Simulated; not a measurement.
**LiMgH (singlet): correlated methods under varied settings at distance Li1–Mg2 = 9.610 Å**

Aim: run LiMgH (singlet) at one geometry under a spread of methods and options, and see what each costs and gives.

Computed with an electronic-structure code, Gaussian basis. Level: the settings change from run to run.

39 further runs of the same task are left out: 22 for a known fault of the program, 9 that didn't finish, 8 set aside as unsound or not needed. Runs told in other sessions of the task aren't counted.

**1. The geometry**

The geometry derives from a PBE0/def2-TZVP stationary point (not a proven minimum). One bond is set to the value named and the two fragments are kept rigid.

3 atoms, charge 0, spin multiplicity 1.

Atoms are counted from 1 here; the program's logs count them from 0.

Bond lengths: Mg2–H3 1.746 Å.

**2. BCCD on UHF/x2c-TZVPPall**

The input, in.yaml:

```yaml
crystal:
  periodic: [false, false, false]
  atoms:
    - {symbol: Li, position_ang: [0.000000, 0.000000, 6.988767]}
    - {symbol: Mg, position_ang: [0.000000, 0.000000, -2.621233]}
    - {symbol: H, position_ang: [0.000000, 0.000000, -4.367533]}
basis:
  gaussian: {orbitals: x2c-TZVPPall, fitting: {mean_field: def2-universal-jkfit}}
magnetization: {spin_polarized: true, initial_magnetization: 0}
correlation: {method: bccd, electrons: outside_noble_gas}
output: {forces: true}
```

On the command line:

```sh
> dft run in.yaml --threads 1 --pin off --events-out ev --progress --plain --max-ram 2393MiB
```

What it wrote, cut to the lines that bear on the results:

```text
Functional definition: HF
  name "HF"
  cite "Fock, Z. Phys. 61, 126 (1930) doi:10.1007/BF01340294"
  parent pbe
[...]
181 factors; integrals over basis functions are off by at most 2.9e0 eV
[...]
mean field -5656.93709284 eV, -207.8886037522 hartree, gradient 2.1e-6 eV, S^2 1.010530; 9 other end points of the search recorded, 0 dependent functions left out
determinant -5656.93709284 eV, -207.8886037522 hartree, with singles and doubles -5658.05143980 eV, -207.9295552475 hartree
determinant -5654.88725543 eV, -207.8132736168 hartree, with singles and doubles -5656.00151822 eV, -207.8542220192 hartree
determinant -5654.88645627 eV, -207.8132442484 hartree, with singles and doubles -5656.00278046 eV, -207.8542684056 hartree
determinant -5654.48431485 eV, -207.7984658235 hartree, with singles and doubles -5655.57494831 eV, -207.8385458642 hartree
determinant -5654.36057458 eV, -207.7939184526 hartree, with singles and doubles -5657.40694120 eV, -207.9058703610 hartree
6 core orbitals not correlated: weight in the atoms' cores, before any rotation towards them, 1.000 or more for the frozen orbitals, at most 0.000 for the correlated occupied ones
reference -5656.93709284 eV, -207.8886037522 hartree; 2, 2 occupied and 57, 57 virtual orbitals, 181 factors
second order -0.79022080 eV of doubles, -0.00000000 eV of singles
cycle   1  -1.07670562 eV  change   -7.7e-2 eV  update   1.5e-2
[...]
cycle  13  -1.08026869 eV  change   -5.1e-8 eV  update   9.6e-7
[...]
Total energy: -5658.01736153 eV, -207.9283028942 hartree
Relativity: scalar
Atom 0 at     0.000000     0.000000     6.988767 Å, force     0.000000    -0.000000    -0.000453 eV/Å
Atom 1 at     0.000000     0.000000    -2.621233 Å, force     0.000000    -0.000000    -0.072461 eV/Å
Atom 2 at     0.000000     0.000000    -4.367533 Å, force    -0.000000     0.000000     0.072915 eV/Å
Dipole moment:    -0.000000     0.000000     0.286469 e Å
```

Run time: 3.9 s. Hardware: 1 thread of Arm Neoverse V2, shared host.

From the report: ⟨S²⟩ of the determinant 1.011 (pure singlet: 0.00); correlation -1.0803 eV; largest double amplitude 0.04. The determinant of BCCD (⟨S²⟩ 1.01) is far from a pure spin state, so its energy mixes those of several spin states; that is harmless only where they are near-degenerate.

**3. CCSD on UHF/def2-TZVP**

The input, in.yaml:

```yaml
crystal:
  periodic: [false, false, false]
  atoms:
    - {symbol: Li, position_ang: [0.000000, 0.000000, 6.988767]}
    - {symbol: Mg, position_ang: [0.000000, 0.000000, -2.621233]}
    - {symbol: H, position_ang: [0.000000, 0.000000, -4.367533]}
basis:
  gaussian: {orbitals: def2-TZVP, point_charges: [{charge: -0.50, position_ang: [4.778, 0.942, 0.229]}]}
magnetization: {spin_polarized: true, initial_magnetization: 0}
correlation: {method: ccsd, electrons: outside_noble_gas}
```

Same command.

What it wrote, cut to the lines that bear on the results:

```text
Functional definition: HF
  name "HF"
  cite "Fock, Z. Phys. 61, 126 (1930) doi:10.1007/BF01340294"
  parent pbe
[...]
482 factors; integrals over basis functions are off by at most 1.2e-3 eV
[...]
mean field -5648.65397325 eV, -207.5842047217 hartree, gradient 5.6e-6 eV, S^2 1.009479; 14 other end points of the search recorded, 0 dependent functions left out
determinant -5648.65397325 eV, -207.5842047217 hartree, with singles and doubles -5649.62830836 eV, -207.6200108768 hartree
determinant -5646.61034777 eV, -207.5091028707 hartree, with singles and doubles -5647.58435688 eV, -207.5448970451 hartree
determinant -5646.60932620 eV, -207.5090653285 hartree, with singles and doubles -5647.58353417 eV, -207.5448668110 hartree
determinant -5646.56627739 eV, -207.5074833141 hartree, with singles and doubles -5647.54077199 eV, -207.5432953300 hartree
determinant -5646.25889975 eV, -207.4961873940 hartree, with singles and doubles -5647.27340130 eV, -207.5334696385 hartree
determinant -5646.15734545 eV, -207.4924553424 hartree, with singles and doubles -5647.16238777 eV, -207.5293899665 hartree
determinant -5646.02987013 eV, -207.4877707107 hartree, with singles and doubles -5648.99057731 eV, -207.5965746928 hartree
6 core orbitals not correlated: weight in the atoms' cores, before any rotation towards them, 1.000 or more for the frozen orbitals, at most 0.000 for the correlated occupied ones
reference -5648.65397325 eV, -207.5842047217 hartree; 2, 2 occupied and 44, 44 virtual orbitals, 482 factors
second order -0.69892751 eV of doubles, -0.00000000 eV of singles
cycle   1  -0.95338310 eV  change   -5.6e-2 eV  update   1.5e-2
[...]
cycle  10  -0.95965668 eV  change   -1.0e-6 eV  update   4.1e-6
Total energy: -5649.61362993 eV, -207.6194714543 hartree
```

Wall time 2 s (1 thread of Arm Neoverse V2, shared host).

From the report: ⟨S²⟩ of the determinant 1.009 (pure singlet: 0.00); correlation -0.9597 eV; T1 0.017; largest double amplitude 0.04. The determinant of CCSD (⟨S²⟩ 1.01) is far from a pure spin state, so its energy mixes those of several spin states; that is harmless only where they are near-degenerate.

**4. BCCD(T) on UHF/6-31G***

The input, in.yaml:

```yaml
crystal:
  periodic: [false, false, false]
  atoms:
    - {symbol: Li, position_ang: [0.000000, 0.000000, 6.988767]}
    - {symbol: Mg, position_ang: [0.000000, 0.000000, -2.621233]}
    - {symbol: H, position_ang: [0.000000, 0.000000, -4.367533]}
basis:
  gaussian: {orbitals: "6-31G*"}
magnetization: {spin_polarized: true, initial_magnetization: 0}
correlation: {method: bccd_t, electrons: outside_noble_gas}
```

Same command.

What it wrote, cut to the lines that bear on the results:

```text
Functional definition: HF
  name "HF"
  cite "Fock, Z. Phys. 61, 126 (1930) doi:10.1007/BF01340294"
  parent pbe
[...]
310 factors; integrals over basis functions are off by at most 2.6e-4 eV
[...]
mean field -5648.19350621 eV, -207.5672828701 hartree, gradient 4.8e-6 eV, S^2 1.010595; 9 other end points of the search recorded, 0 dependent functions left out
determinant -5648.19350621 eV, -207.5672828701 hartree, with singles and doubles -5648.93465427 eV, -207.5945195590 hartree
determinant -5646.25460818 eV, -207.4960296816 hartree, with singles and doubles -5646.99581515 eV, -207.5232685354 hartree
determinant -5646.25393714 eV, -207.4960050215 hartree, with singles and doubles -5646.99513088 eV, -207.5232433890 hartree
determinant -5645.72799788 eV, -207.4766771104 hartree, with singles and doubles -5646.56249307 eV, -207.5073442430 hartree
6 core orbitals not correlated: weight in the atoms' cores, before any rotation towards them, 1.000 or more for the frozen orbitals, at most 0.000 for the correlated occupied ones
reference -5648.19350621 eV, -207.5672828701 hartree; 2, 2 occupied and 28, 28 virtual orbitals, 310 factors
second order -0.50434255 eV of doubles, -0.00000000 eV of singles
cycle   1  -0.74446552 eV  change   -3.3e-2 eV  update   1.6e-2
[...]
cycle  10  -0.75263849 eV  change   -5.7e-7 eV  update   2.8e-6
perturbative correction -0.01215314 eV, -0.0004466197 hartree
Total energy: -5648.95829784 eV, -207.5953884442 hartree
```

It took 1.1 s on 1 thread of Arm Neoverse V2, shared host.

From the report: ⟨S²⟩ of the determinant 1.011 (pure singlet: 0.00); correlation -0.7648 eV; largest double amplitude 0.05. The determinant of BCCD(T) (⟨S²⟩ 1.01) is far from a pure spin state, so its energy mixes those of several spin states; that is harmless only where they are near-degenerate.

**5. CCSDT(Q) on RHF/def2-mTZVP**

The input, in.yaml:

```yaml
crystal:
  periodic: [false, false, false]
  atoms:
    - {symbol: Li, position_ang: [0.000000, 0.000000, 6.988767]}
    - {symbol: Mg, position_ang: [0.000000, 0.000000, -2.621233]}
    - {symbol: H, position_ang: [0.000000, 0.000000, -4.367533]}
basis:
  gaussian: {orbitals: def2-mTZVP}
magnetization: {spin_polarized: false}
correlation: {method: ccsdt_q, electrons: outside_noble_gas, diis_vectors: 2}
scf: {omitted_lower_state_checks: [cluster_reference]}
output: {forces: true}
```

Launched as before.

What it wrote, cut to the lines that bear on the results:

```text
Functional definition: HF
  name "HF"
  cite "Fock, Z. Phys. 61, 126 (1930) doi:10.1007/BF01340294"
  parent pbe
[...]
423 factors; integrals over basis functions are off by at most 3.9e-8 eV
[...]
mean field -5645.61024750 eV, -207.4723498637 hartree, gradient 1.2e-6 eV, S^2 0.000000; 2 other end points of the search recorded, 0 dependent functions left out; unrestricted orbitals would lower it
6 core orbitals not correlated: weight in the atoms' cores, before any rotation towards them, 1.000 or more for the frozen orbitals, at most 0.000 for the correlated occupied ones
reference -5645.61024750 eV, -207.4723498637 hartree; 2, 2 occupied and 17, 17 virtual orbitals, 423 factors
second order -2.48905129 eV of doubles, -0.00000000 eV of singles
cycle   1  -1.45763445 eV  change   -5.5e-1 eV  update   1.6e-1
[...]
cycle  28  -3.25455210 eV  change    1.1e-7 eV  update   7.0e-8
perturbative correction 0.01411587 eV, 0.0005187486 hartree
WARN: these amplitudes may be one of several solutions (largest doubles amplitude 1.02, level shift 5.50 eV)
[...]
Total energy: -5648.85068373 eV, -207.5914336987 hartree
Atom 0 at     0.000000     0.000000     6.988767 Å, force    -0.000000     0.000000    -0.000451 eV/Å
Atom 1 at     0.000000     0.000000    -2.621233 Å, force    -0.000000    -0.000000     0.280792 eV/Å
Atom 2 at     0.000000     0.000000    -4.367533 Å, force     0.000000     0.000000    -0.280342 eV/Å
Dipole moment:     0.000000     0.000000     0.505186 e Å
Checks for a lower state left out: cluster_reference
```

Wall time 1.1 s (1 thread of Arm Neoverse V2, shared host).

From the report: correlation -3.2404 eV; T1 0.098; largest double amplitude 1.02. The report flags that the cluster equations may have other roots.

**6. MP2 on UHF/def2-TZVP**

The input, in.yaml:

```yaml
crystal:
  periodic: [false, false, false]
  atoms:
    - {symbol: Li, position_ang: [0.000000, 0.000000, 6.988767]}
    - {symbol: Mg, position_ang: [0.000000, 0.000000, -2.621233]}
    - {symbol: H, position_ang: [0.000000, 0.000000, -4.367533]}
basis:
  gaussian: {orbitals: def2-TZVP}
magnetization: {spin_polarized: true, initial_magnetization: 0}
correlation: {method: mp2, electrons: valence}
scf: {lower_state_search: off}
output: {forces: true}
```

Same command.

What it wrote, cut to the lines that bear on the results:

```text
Functional definition: HF
  name "HF"
  cite "Fock, Z. Phys. 61, 126 (1930) doi:10.1007/BF01340294"
  parent pbe
[...]
482 factors; integrals over basis functions are off by at most 1.2e-3 eV
[...]
mean field -5648.58584510 eV, -207.5817010583 hartree, gradient 1.9e-6 eV, S^2 1.010418; 0 other end points of the search recorded, 0 dependent functions left out
1 core orbitals not correlated: weight in the atoms' cores, before any rotation towards them, 1.000 or more for the frozen orbitals, at most 0.000 for the correlated occupied ones
reference -5648.58584510 eV, -207.5817010583 hartree; 7, 7 occupied and 44, 44 virtual orbitals, 482 factors
second order -5.94276165 eV of doubles, -0.00000000 eV of singles
[...]
Total energy: -5654.52860675 eV, -207.8000935208 hartree
Atom 0 at     0.000000     0.000000     6.988767 Å, force    -0.000000     0.000000    -0.000229 eV/Å
Atom 1 at     0.000000     0.000000    -2.621233 Å, force     0.000000    -0.000000    -0.191505 eV/Å
Atom 2 at     0.000000     0.000000    -4.367533 Å, force    -0.000000     0.000000     0.191734 eV/Å
Dipole moment:     0.000000    -0.000000     0.294441 e Å
Checks for a lower state left out: starts, cluster_reference, orbital_swaps, neighbouring_geometries, increment
```

It took 0.48 s on 1 thread of Arm Neoverse V2, shared host.

From the report: ⟨S²⟩ of the determinant 1.010 (pure singlet: 0.00). The determinant of MP2 (⟨S²⟩ 1.01) is far from a pure spin state, so its energy mixes those of several spin states; that is harmless only where they are near-degenerate.

(Continued in part 2 of 2.)
